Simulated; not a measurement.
**SiH2Cl (doublet): correlated methods under varied settings at distance Cl1–H2 along a hydrogen transfer = 1.458 Å**

What do other methods and options give for SiH2Cl (doublet) at this geometry, and how long do they take?

Computed with an electronic-structure code, Gaussian basis. Level: the settings change from run to run.

9 further runs of the same task are left out: 8 that didn't finish, 1 set aside as unsound or not needed.

### 1 The geometry

The geometry derives from fragments relaxed apart (PBE0/def2-TZVP) and kept rigid, so it is no stationary point. A hydrogen atom is moved between rigid fragments.

4 atoms, charge 0, spin multiplicity 2.

Atoms are counted from 1 here; the program's logs count them from 0.

Bond lengths: Cl1–H2 1.458 Å, H2–Si3 1.680 Å, Si3–H4 1.532 Å. Angles: Cl1–H2–Si3 180.0°, H2–Si3–H4 105.0°.

### 2 BCCD on ROHF/6-31G

in.yaml reads:

```yaml
crystal:
  periodic: [false, false, false]
  atoms:
    - {symbol: Cl, position_ang: [-1.421177, 0.022748, 0.000000]}
    - {symbol: H, position_ang: [0.036823, 0.022748, 0.000000]}
    - {symbol: Si, position_ang: [1.716823, 0.022748, 0.000000]}
    - {symbol: H, position_ang: [2.113257, -1.456765, 0.000000]}
basis:
  gaussian: {orbitals: 6-31G, fitting: {mean_field: def2-universal-jkfit}}
magnetization: {spin_polarized: false, initial_magnetization: 1}
correlation: {method: bccd, electrons: outside_noble_gas}
scf: {lower_state_search: off}
output: {forces: true}
```

Run with:

```bash
$ dft run in.yaml --threads 1 --pin off --events-out ev --progress --plain --max-ram 2393MiB
```

Log:

```text
Functional definition: HF
  name "HF"
  cite "Fock, Z. Phys. 61, 126 (1930) doi:10.1007/BF01340294"
  parent pbe
  exchange = exact_x
  correlation = 0
these checks for a lower state are left out or cut short: starts, cluster_reference, orbital_swaps, neighbouring_geometries, increment
292 factors; integrals over basis functions are off by at most 9.3e-2 eV
mean field evaluation 1: about -20391.2547 eV, gradient 1.3e1 eV
mean field evaluation 2: about -20392.0506 eV, gradient 7.0e0 eV
mean field evaluation 4: about -20392.2511 eV, gradient 2.5e-1 eV
mean field -20392.25189874 eV, -749.4014349139 hartree, gradient 6.6e-7 eV, S^2 0.750000; 0 other end points of the search recorded, 0 dependent functions left out
10 core orbitals not correlated: weight in the atoms' cores, before any rotation towards them, 1.000 or more for the frozen orbitals, at most 0.000 for the correlated occupied ones
reference -20392.25189874 eV, -749.4014349139 hartree; 7, 6 occupied and 13, 14 virtual orbitals, 292 factors
second order -2.37044845 eV of doubles, -0.06203697 eV of singles
cycle   1  -2.84969876 eV  change   -4.2e-1 eV  update   6.8e-2
cycle   2  -3.03723837 eV  change   -1.9e-1 eV  update   2.8e-2
cycle   3  -3.07509773 eV  change   -3.8e-2 eV  update   1.3e-2
cycle   4  -3.07280109 eV  change    2.3e-3 eV  update   5.6e-3
cycle   5  -3.07201465 eV  change    7.9e-4 eV  update   3.0e-3
cycle   6  -3.07207398 eV  change   -5.9e-5 eV  update   1.5e-3
cycle   7  -3.07192333 eV  change    1.5e-4 eV  update   5.9e-4
cycle   8  -3.07209941 eV  change   -1.8e-4 eV  update   2.5e-4
cycle   9  -3.07218419 eV  change   -8.5e-5 eV  update   1.2e-4
cycle  10  -3.07215864 eV  change    2.6e-5 eV  update   5.7e-5
cycle  11  -3.07216492 eV  change   -6.3e-6 eV  update   2.7e-5
cycle  12  -3.07216192 eV  change    3.0e-6 eV  update   1.2e-5
cycle  13  -3.07216794 eV  change   -6.0e-6 eV  update   4.8e-6
cycle  14  -3.07216819 eV  change   -2.5e-7 eV  update   1.7e-6
cycle  15  -3.07216786 eV  change    3.3e-7 eV  update   7.4e-7
cycle  16  -3.07216766 eV  change    2.0e-7 eV  update   3.3e-7
cycle  17  -3.07216760 eV  change    5.8e-8 eV  update   1.8e-7
the calculation of the forces begins
mean field evaluation 8: about -20392.2519 eV, gradient 6.6e-7 eV
Total energy: -20395.32406634 eV, -749.5143349908 hartree
Atom 0 at    -1.421177     0.022748     0.000000 Å, force    -1.414644    -0.077743    -0.000000 eV/Å
Atom 1 at     0.036823     0.022748     0.000000 Å, force    -0.545703     0.031390     0.000000 eV/Å
Atom 2 at     1.716823     0.022748     0.000000 Å, force     1.925091     0.660287     0.000000 eV/Å
Atom 3 at     2.113257    -1.456765     0.000000 Å, force     0.035255    -0.613933    -0.000000 eV/Å
Dipole moment:     0.760944    -0.101294     0.000000 e Å
Checks for a lower state left out: starts, cluster_reference, orbital_swaps, neighbouring_geometries, increment
```

Run time: 0.93 s. Hardware: 1 thread of Arm Neoverse V1, shared host.

From the report: correlation -3.0722 eV; largest double amplitude 0.07.

### 3 BCCD(T) on UHF/6-31G*

in.yaml reads:

```yaml
crystal:
  periodic: [false, false, false]
  atoms:
    - {symbol: Cl, position_ang: [-1.421177, 0.022748, 0.000000]}
    - {symbol: H, position_ang: [0.036823, 0.022748, 0.000000]}
    - {symbol: Si, position_ang: [1.716823, 0.022748, 0.000000]}
    - {symbol: H, position_ang: [2.113257, -1.456765, 0.000000]}
basis:
  gaussian: {orbitals: "6-31G*"}
magnetization: {spin_polarized: true, initial_magnetization: 1}
correlation: {method: bccd_t, electrons: outside_noble_gas, diis_vectors: 12}
scf: {lower_state_search: off}
```

Same command.

Log:

```text
Functional definition: HF
  name "HF"
  cite "Fock, Z. Phys. 61, 126 (1930) doi:10.1007/BF01340294"
  parent pbe
  exchange = exact_x
  correlation = 0
these checks for a lower state are left out or cut short: stability, starts, cluster_reference, orbital_swaps, neighbouring_geometries, increment
393 factors; integrals over basis functions are off by at most 9.8e-4 eV
mean field evaluation 1: about -20392.0244 eV, gradient 1.1e1 eV
mean field evaluation 2: about -20392.0417 eV, gradient 1.1e1 eV
mean field evaluation 4: about -20393.2282 eV, gradient 1.5e0 eV
mean field evaluation 8: about -20393.2857 eV, gradient 3.5e-1 eV
mean field evaluation 16: about -20393.2930 eV, gradient 2.9e-6 eV
mean field -20393.29299359 eV, -749.4396944441 hartree, gradient 2.9e-6 eV, S^2 0.790892; 0 other end points of the search recorded, 0 dependent functions left out
10 core orbitals not correlated: weight in the atoms' cores, before any rotation towards them, 1.000 or more for the frozen orbitals, at most 0.000 for the correlated occupied ones
reference -20393.29299359 eV, -749.4396944441 hartree; 7, 6 occupied and 25, 26 virtual orbitals, 393 factors
second order -5.26869581 eV of doubles, -0.00000000 eV of singles
cycle   1  -5.95885176 eV  change   -6.9e-1 eV  update   7.2e-2
cycle   2  -6.23709189 eV  change   -2.8e-1 eV  update   3.2e-2
cycle   3  -6.26345578 eV  change   -2.6e-2 eV  update   1.3e-2
cycle   4  -6.25788702 eV  change    5.6e-3 eV  update   5.2e-3
cycle   5  -6.25677498 eV  change    1.1e-3 eV  update   2.3e-3
cycle   6  -6.25652614 eV  change    2.5e-4 eV  update   1.1e-3
cycle   7  -6.25624271 eV  change    2.8e-4 eV  update   5.0e-4
cycle   8  -6.25625237 eV  change   -9.7e-6 eV  update   2.4e-4
cycle   9  -6.25626766 eV  change   -1.5e-5 eV  update   1.2e-4
cycle  10  -6.25621573 eV  change    5.2e-5 eV  update   6.0e-5
cycle  11  -6.25619982 eV  change    1.6e-5 eV  update   3.1e-5
cycle  12  -6.25620505 eV  change   -5.2e-6 eV  update   1.5e-5
perturbative correction -0.15268747 eV, -0.0056111611 hartree
Total energy: -20399.70188612 eV, -749.6752169002 hartree
Checks for a lower state left out: stability, starts, cluster_reference, orbital_swaps, neighbouring_geometries, increment
```

Run time: 1.2 s. Hardware: 1 thread of Arm Neoverse V1, shared host.

From the report: ⟨S²⟩ of the determinant 0.791 (pure doublet: 0.75); correlation -6.4089 eV; largest double amplitude 0.07.

### 4 CCSD on ROHF/6-31G

in.yaml reads:

```yaml
crystal:
  periodic: [false, false, false]
  atoms:
    - {symbol: Cl, position_ang: [-1.421177, 0.022748, 0.000000]}
    - {symbol: H, position_ang: [0.036823, 0.022748, 0.000000]}
    - {symbol: Si, position_ang: [1.716823, 0.022748, 0.000000]}
    - {symbol: H, position_ang: [2.113257, -1.456765, 0.000000]}
basis:
  gaussian: {orbitals: 6-31G, fitting: {mean_field: def2-universal-jkfit}}
magnetization: {spin_polarized: false, initial_magnetization: 1}
correlation: {method: ccsd, electrons: outside_noble_gas}
output: {forces: true}
```

The command is unchanged.

Log:

```text
Functional definition: HF
  name "HF"
  cite "Fock, Z. Phys. 61, 126 (1930) doi:10.1007/BF01340294"
  parent pbe
  exchange = exact_x
  correlation = 0
292 factors; integrals over basis functions are off by at most 9.3e-2 eV
mean field evaluation 1: about -20391.2547 eV, gradient 1.3e1 eV
mean field evaluation 2: about -20392.0506 eV, gradient 7.0e0 eV
mean field evaluation 4: about -20392.2511 eV, gradient 2.5e-1 eV
mean field evaluation 8: about -20392.0507 eV, gradient 7.0e0 eV
mean field evaluation 16: about -20391.8427 eV, gradient 1.9e-1 eV
mean field evaluation 32: about -20391.4856 eV, gradient 6.2e0 eV
mean field evaluation 64: about -20391.8431 eV, gradient 8.6e-7 eV
mean field evaluation 96: about -20378.9270 eV, gradient 1.3e0 eV
mean field evaluation 128: about -20389.0150 eV, gradient 2.9e-1 eV
mean field evaluation 160: about -20389.1452 eV, gradient 6.6e-4 eV
mean field evaluation 192: about -20389.1453 eV, gradient 7.1e-2 eV
mean field evaluation 224: about -20392.2519 eV, gradient 9.4e-3 eV
mean field evaluation 256: about -20389.1452 eV, gradient 2.9e-2 eV
mean field -20392.25189874 eV, -749.4014349139 hartree, gradient 6.6e-7 eV, S^2 0.750000; 13 other end points of the search recorded, 0 dependent functions left out
mean field evaluation 288: about -20392.3841 eV, gradient 9.0e-2 eV
mean field evaluation 320: about -20392.0577 eV, gradient 1.1e0 eV
determinant -20392.25189874 eV, -749.4014349139 hartree, with singles and doubles -20395.32823160 eV, -749.5144880611 hartree
determinant -20391.84307440 eV, -749.3864108964 hartree, with singles and doubles -20395.06368037 eV, -749.5047659829 hartree
determinant -20389.14521922 eV, -749.2872665475 hartree, with singles and doubles -20392.35054716 eV, -749.4050601765 hartree
determinant -20389.07766474 eV, -749.2847839658 hartree, with singles and doubles -20391.75304905 eV, -749.3831025259 hartree
determinant -20389.01578440 eV, -749.2825099053 hartree, with singles and doubles -20391.65121256 eV, -749.3793601039 hartree
determinant -20388.27562365 eV, -749.2553094995 hartree, with singles and doubles -20391.50261592 eV, -749.3738992783 hartree
determinant -20392.25189874 eV, -749.4014349139 hartree, with singles and doubles -20395.32885399 eV, -749.5145109338 hartree
determinant -20391.84307440 eV, -749.3864108964 hartree, with singles and doubles -20395.06444132 eV, -749.5047939472 hartree
10 core orbitals not correlated: weight in the atoms' cores, before any rotation towards them, 1.000 or more for the frozen orbitals, at most 0.000 for the correlated occupied ones
reference -20392.25189874 eV, -749.4014349139 hartree; 7, 6 occupied and 13, 14 virtual orbitals, 292 factors
second order -2.37044845 eV of doubles, -0.06203697 eV of singles
cycle   1  -3.07695579 eV  change   -5.4e-7 eV  update   1.5e-6
cycle   2  -3.07695549 eV  change    3.0e-7 eV  update   9.1e-7
cycle   3  -3.07695532 eV  change    1.7e-7 eV  update   4.9e-7
cycle   4  -3.07695517 eV  change    1.5e-7 eV  update   2.2e-7
the calculation of the forces begins
Total energy: -20395.32885391 eV, -749.5145109308 hartree
Atom 0 at    -1.421177     0.022748     0.000000 Å, force    -1.411170    -0.077681    -0.000000 eV/Å
Atom 1 at     0.036823     0.022748     0.000000 Å, force    -0.545142     0.032928     0.000000 eV/Å
Atom 2 at     1.716823     0.022748     0.000000 Å, force     1.919068     0.659095     0.000000 eV/Å
Atom 3 at     2.113257    -1.456765     0.000000 Å, force     0.037244    -0.614342    -0.000000 eV/Å
Dipole moment:     0.758111    -0.101130     0.000000 e Å
```

Run time: 2.9 s. Hardware: 1 thread of Arm Neoverse V1, shared host.

From the report: correlation -3.0770 eV; T1 0.020; largest double amplitude 0.07.

### 5 CCSDT on ROHF/6-31G*

in.yaml, as its differences from that of step 4:

```diff
@@ -8,5 +8,5 @@
 basis:
-  gaussian: {orbitals: 6-31G, fitting: {mean_field: def2-universal-jkfit}}
+  gaussian: {orbitals: "6-31G*"}
 magnetization: {spin_polarized: false, initial_magnetization: 1}
-correlation: {method: ccsd, electrons: outside_noble_gas}
-output: {forces: true}
+correlation: {method: ccsdt, electrons: outside_noble_gas}
+accuracy: high
```

The command is unchanged.

Log:

```text
Functional definition: HF
  name "HF"
  cite "Fock, Z. Phys. 61, 126 (1930) doi:10.1007/BF01340294"
  parent pbe
  exchange = exact_x
  correlation = 0
741 factors; integrals over basis functions are off by at most 4.1e-9 eV
mean field evaluation 1: about -20391.9670 eV, gradient 1.4e1 eV
mean field evaluation 2: about -20391.9887 eV, gradient 1.4e1 eV
mean field evaluation 4: about -20393.0687 eV, gradient 1.2e0 eV
mean field evaluation 8: about -20393.0856 eV, gradient 1.2e-1 eV
mean field evaluation 16: about -20391.9685 eV, gradient 1.4e1 eV
mean field evaluation 32: about -20392.6665 eV, gradient 6.7e-7 eV
mean field evaluation 64: about -20392.6592 eV, gradient 8.9e-1 eV
mean field evaluation 96: about -20389.8259 eV, gradient 1.8e-2 eV
mean field evaluation 128: about -20379.4678 eV, gradient 9.8e0 eV
mean field evaluation 160: about -20389.7930 eV, gradient 4.4e-2 eV
mean field evaluation 192: about -20392.6664 eV, gradient 1.4e-2 eV
mean field evaluation 224: about -20389.8259 eV, gradient 9.0e-3 eV
mean field evaluation 256: about -20388.4189 eV, gradient 1.6e1 eV
mean field evaluation 288: about -20389.8819 eV, gradient 7.0e-1 eV
mean field evaluation 320: about -20389.7930 eV, gradient 1.9e-3 eV
mean field -20393.08629998 eV, -749.4320985939 hartree, gradient 6.7e-8 eV, S^2 0.750000; 9 other end points of the search recorded, 0 dependent functions left out
mean field evaluation 352: about -20393.2944 eV, gradient 1.1e-1 eV
mean field evaluation 384: about -20392.1124 eV, gradient 5.1e0 eV
mean field evaluation 416: about -20393.2959 eV, gradient 3.3e-3 eV
determinant -20393.08629998 eV, -749.4320985939 hartree, with singles and doubles -20399.55051036 eV, -749.6696539438 hartree
determinant -20392.66645177 eV, -749.4166694568 hartree, with singles and doubles -20399.24307776 eV, -749.6583560042 hartree
determinant -20389.88300550 eV, -749.3143796929 hartree, with singles and doubles -20396.09114105 eV, -749.5425244663 hartree
determinant -20389.82594310 eV, -749.3122826885 hartree, with singles and doubles -20396.01168885 eV, -749.5396046520 hartree
determinant -20389.79300832 eV, -749.3110723577 hartree, with singles and doubles -20396.44186696 eV, -749.5554134060 hartree
determinant -20393.08629998 eV, -749.4320985939 hartree, with singles and doubles -20399.55069128 eV, -749.6696605923 hartree
determinant -20392.66645177 eV, -749.4166694568 hartree, with singles and doubles -20399.24341664 eV, -749.6583684577 hartree
10 core orbitals not correlated: weight in the atoms' cores, before any rotation towards them, 1.000 or more for the frozen orbitals, at most 0.000 for the correlated occupied ones
reference -20393.08629998 eV, -749.4320985939 hartree; 7, 6 occupied and 25, 26 virtual orbitals, 741 factors
second order -5.43701996 eV of doubles, -0.09392375 eV of singles
cycle   1  -6.17538387 eV  change   -6.4e-1 eV  update   7.7e-2
cycle   2  -6.54490600 eV  change   -3.7e-1 eV  update   3.5e-2
cycle   3  -6.64602354 eV  change   -1.0e-1 eV  update   2.0e-2
cycle   4  -6.63880357 eV  change    7.2e-3 eV  update   7.8e-3
cycle   5  -6.63894201 eV  change   -1.4e-4 eV  update   5.2e-3
cycle   6  -6.64118343 eV  change   -2.2e-3 eV  update   2.5e-3
cycle   7  -6.64149947 eV  change   -3.2e-4 eV  update   1.4e-3
cycle   8  -6.64131356 eV  change    1.9e-4 eV  update   8.2e-4
cycle   9  -6.64163819 eV  change   -3.2e-4 eV  update   4.2e-4
cycle  10  -6.64176152 eV  change   -1.2e-4 eV  update   2.3e-4
cycle  11  -6.64164842 eV  change    1.1e-4 eV  update   1.3e-4
cycle  12  -6.64165279 eV  change   -4.4e-6 eV  update   7.2e-5
cycle  13  -6.64161144 eV  change    4.1e-5 eV  update   3.4e-5
cycle  14  -6.64160608 eV  change    5.4e-6 eV  update   1.8e-5
cycle  15  -6.64161343 eV  change   -7.4e-6 eV  update   1.1e-5
cycle  16  -6.64161896 eV  change   -5.5e-6 eV  update   6.7e-6
cycle  17  -6.64162190 eV  change   -2.9e-6 eV  update   4.0e-6
cycle  18  -6.64162291 eV  change   -1.0e-6 eV  update   2.4e-6
cycle  19  -6.64162239 eV  change    5.3e-7 eV  update   1.3e-6
cycle  20  -6.64162189 eV  change    5.0e-7 eV  update   7.8e-7
cycle  21  -6.64162170 eV  change    1.9e-7 eV  update   5.5e-7
cycle  22  -6.64162169 eV  change    9.5e-9 eV  update   3.5e-7
cycle  23  -6.64162173 eV  change   -3.6e-8 eV  update   1.8e-7
cycle  24  -6.64162179 eV  change   -6.3e-8 eV  update   1.1e-7
cycle  25  -6.64162180 eV  change   -9.0e-9 eV  update   6.2e-8
cycle  26  -6.64162179 eV  change    6.4e-9 eV  update   3.8e-8
cycle  27  -6.64162178 eV  change    1.2e-8 eV  update   2.7e-8
cycle  28  -6.64162177 eV  change    1.4e-8 eV  update   2.5e-8
cycle  29  -6.64162176 eV  change    6.3e-9 eV  update   1.4e-8
cycle  30  -6.64162175 eV  change    7.1e-9 eV  update   9.3e-9
cycle  31  -6.64162175 eV  change    1.2e-9 eV  update   5.1e-9
cycle  32  -6.64162175 eV  change  -7.7e-10 eV  update   2.4e-9
cycle  33  -6.64162175 eV  change  -5.2e-10 eV  update   1.4e-9
Total energy: -20399.72792173 eV, -749.6761736915 hartree
```

Wall time 23 s (1 thread of Arm Neoverse V1, shared host).

From the report: correlation -6.6416 eV; T1 0.020; largest double amplitude 0.08.

### 6 All runs side by side

| level | correlated | functions | energy (eV) | time |
| --- | --- | --- | --- | --- |
| BCCD on ROHF/6-31G | outside noble gas | 30 | -20395.3241 | 0.93 s |
| BCCD(T) on UHF/6-31G* | outside noble gas | 42 | -20399.7019 | 1.2 s |
| CCSD on ROHF/6-31G | outside noble gas | 30 | -20395.3289 | 2.9 s |
| CCSDT on ROHF/6-31G* | outside noble gas | 42 | -20399.7279 | 23 s |

### 7 Results

| quantity | value |
| --- | --- |
| runs | 4 |
| quickest | BCCD on ROHF/6-31G, 0.93 s |
| slowest | CCSDT on ROHF/6-31G*, 23 s |

What this shows: Total energies in different bases, with other cores or another treatment of relativity can't be set against each other. CCSDT on ROHF/6-31G* took 24 times as long as BCCD on ROHF/6-31G; the jobs differ in more than the method.
